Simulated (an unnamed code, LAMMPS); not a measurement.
**Anatase TiO2 (metastable phase), high-frequency dielectric constant**

Reference value: 5.62 (measured, temperature not stated, not corrected to a static lattice, mean; as tabulated in Gerosa et al. (2015), arXiv:1508.02174).

```tsv
level (code)	value	cell (Å³/atom)	difference (%)
ionic model catlow1992 (shell model, LAMMPS)	2.27	12.27	-60
ionic model cherry1995 (shell model, LAMMPS)	2.28	12.77	-59
ionic model lewis1985b (shell model, LAMMPS)	2.29	12.10	-59
LDA (unnamed code)	6.67 ± 0.02	11.02	+18.7
PBE (unnamed code)	6.66 ± 0.02	11.67	+18.5
PBEsol (unnamed code)	6.66 ± 0.02	11.31	+18.5
r²SCAN (unnamed code)	6.01	11.40	+6.9
```

Leaving aside ionic model catlow1992 (doubt noted below), ionic model cherry1995 (doubt noted below), ionic model lewis1985b (doubt noted below): Closest of the ranked levels: r²SCAN (+6.9 %). Once the reference is moved by up to 5.0 % (a margin picked here for doubts on the reference and the settings, and for temperature and zero-point motion) and values within 1.7 % count as equal, the farthest can be LDA (+18.7 %), PBEsol (+18.5 %) or PBE (+18.5 %). All 4 levels lie above the reference.

The measured value isn't corrected to a static lattice, so vibrations enter the comparison. For crystals that are not cubic the mean over three axes is given.  A ± on a computed value is a rough bar: the spread of its extrapolation, a floor set from checks against published values, or a statistical error. Ionic model catlow1992, ionic model cherry1995, ionic model lewis1985b: the cell has another shape than the first-principles one, perhaps another minimum in the same group. Each level is taken at its own relaxed cell. Cutoffs and k meshes differ between the levels. The unnamed code's density-functional and Hartree–Fock values are scalar-relativistic unless marked +SOC, with PAW data made under PBE.

Empirical potentials (ionic model catlow1992, ionic model cherry1995, ionic model lewis1985b) are fitted to chosen data: where that held the value shown, agreement is built in, and what lay outside the fit can be far off.

Differences are worked out from the printed values.

The unnamed code is a first-principles code.
